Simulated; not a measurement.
With PBE in a plane-wave PAW code, CaI2 in the CdI2 type structure (P-3m1) relaxes to a = 4.544 Å, c = 7.871 Å. Ca has 6 nearest neighbours from 3.16 Å (octahedral); I has 3 nearest neighbours from 3.16 Å (trigonal pyramidal). Against the elements it lies at -159 kJ/mol-atom, with no fitted shifts.

It is gapped at this level: 3.90 eV (indirect). The valence maximum lies at Γ and the conduction minimum at M (3 equivalent valleys). The electron mass is 0.39, 1.6, 12 mₑ (principal values).

Measured, for comparison: ΔH_f (eV/atom) -1.85 [room temperature; 298 K; as given in Amanda Wang, Ryan Kingsbury, Matthew McDermott et al., Scientific Reports (2021), doi:10.1038/s41598-021-94550-5] against -1.65. The calculation is for a static lattice.

The workflow started from an entry of the Crystallography Open Database (COD). Its standing as an ambient phase is unchecked. The cell was relaxed with PBE under the symmetry of its start; whether a distortion lowers the energy is not shown. The volume lies over 15 % above that of the usual cell of this phase: another minimum, or an error of the functional. A crystal of weakly bound layers computed without a dispersion correction: the cell and the soft elastic constants depend strongly on that. The references are the lowest solids computed at this level, not always the standard phases. Spin–orbit coupling is left out wherever it is not named.

Potentials: the later of the program's two PAW sets.
